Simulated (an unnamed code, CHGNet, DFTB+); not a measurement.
# Diamond-structure Si, vacancy formation energy

Reference value: 3.6 eV (measured, no zero-point or thermal correction, monovacancy; as tabulated in Garrity and Choudhary (2023), arXiv:2112.11585).

Task: Which of these levels comes closest to the reference?
A. CHGNet 0.3.0 (CHGNet)
B. r²SCAN (unnamed code)
C. DFTB cp2k-nonscc-sid (DFTB+)

Result: C, DFTB cp2k-nonscc-sid (DFTB+)

```
level (code)                  value (eV)  difference (eV)
----------------------------  ----------  ---------------
DFTB cp2k-nonscc-sid (DFTB+)        3.85            +0.25
CHGNet 0.3.0 (CHGNet)               0.87            -2.73
r²SCAN (unnamed code)                     4.33            +0.73
```

The best agreement in this table is that of DFTB cp2k-nonscc-sid (+0.25 eV). Farthest off: CHGNet 0.3.0 (-2.73 eV). Of these only DFTB cp2k-nonscc-sid lands within 0.4 eV.

Sites in the supercell: DFTB cp2k-nonscc-sid 64, CHGNet 0.3.0 64, r²SCAN 216. DFTB cp2k-nonscc-sid: this tight-binding set is not self-consistent in the charges. r²SCAN: the defect's distortion and the cell size are not converged. Each level is taken at its own relaxed cell. The unnamed code's density-functional and Hartree–Fock values are scalar-relativistic unless marked +SOC, with PAW data made under PBE.

Machine-learned potentials (CHGNet 0.3.0) are trained on DFT data, which may include these solids.

Differences are worked out from the printed values.
